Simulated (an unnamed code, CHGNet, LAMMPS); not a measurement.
# Ladder of methods for the volume per atom of rhombohedral A7 Bi

Reference value: 35.13 Å³/atom (measured, copied from a table, unchecked, extrapolated to 0 K and zero-point effects removed; as tabulated in Lejaeghere et al. (2013), arXiv:1204.2733).

```tsv
level (code)	value (Å³/atom)
MEAM Bi.meam (LAMMPS)	35.28
CHGNet-r²SCAN (CHGNet)	(withheld)
LDA (unnamed code)	33.49
PBE (unnamed code)	36.94
rVV10 (unnamed code)	37.29
r²SCAN+rVV10 (unnamed code)	35.54
HSE06 (unnamed code)	(withheld)
```

Question: Complete the blanks.

Answer: 
- CHGNet-r²SCAN (CHGNet), value (Å³/atom): 38.19
- HSE06 (unnamed code), value (Å³/atom): 35.95

Errors against the reference: MEAM Bi.meam +0.4 %, CHGNet-r²SCAN +8.7 %, LDA -4.7 %, PBE +5.2 %, rVV10 +6.1 %, r²SCAN+rVV10 +1.2 %, HSE06 +2.3 %.

Leaving aside MEAM Bi.meam, which can be fitted to such values or carry a doubt: Of these levels r²SCAN+rVV10 (+1.2 %) comes nearest. CHGNet-r²SCAN (+8.7 %) misses by most. Within 4 %: r²SCAN+rVV10, HSE06. Of the first-principles levels, DFT without exact exchange (r²SCAN+rVV10) would do here.

Density-functional levels without +SOC have no spin–orbit coupling. LDA, PBE, HSE06: the cell comes from a level without a dispersion term, which matters for the spacing of layers, chains or molecules. HSE06: hybrids on metals are sensitive to the k mesh and can open a false gap. Cutoffs and k meshes differ between the levels. The unnamed code's density-functional and Hartree–Fock values are scalar-relativistic unless marked +SOC, with PAW data made under PBE.

Empirical potentials (MEAM Bi.meam) are fitted to chosen data, which need not cover the solid at hand: agreement can be built in, and what lay outside the fit can be far off. Machine-learned potentials (CHGNet-r²SCAN) are trained on DFT data, which may include these solids.

Differences are worked out from the printed values.
